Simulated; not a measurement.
With plane-wave PAW r²SCAN, AlRu in the CsCl type structure (Pm-3m) relaxes to a = 2.982 Å. Its formation energy from the elements is -0.71 eV/atom, with no fitted shifts.

Electronic character: metallic (no gap). Gap from r²SCAN with spin–orbit coupling: none (metallic).

An equation-of-state fit gives a bulk modulus of 220 GPa. The relaxed-ion elastic constants in GPa are C11 = 348, C12 = 157, C44 = 136. The elastic constants imply a Debye temperature near 537 K. Bader charges are Ru -2.07, Al +2.07 e.

Measured, for comparison: ΔH_f (eV/atom) -0.64 [room temperature; 298 K; as given in Amanda Wang, Ryan Kingsbury, Matthew McDermott et al., Scientific Reports (2021), doi:10.1038/s41598-021-94550-5] against -0.71. The calculation is for a static lattice.

The cell was relaxed with r²SCAN under the symmetry of its start. The run is not spin-polarised. As this level gives no gap, shear constants depend on the k-mesh and smearing (Fermi–Dirac, 0.1 eV here). The references are the lowest solids computed at this level, not always the standard phases. Spin–orbit coupling is left out wherever it is not named.

Potentials: the later of the program's two PAW sets.
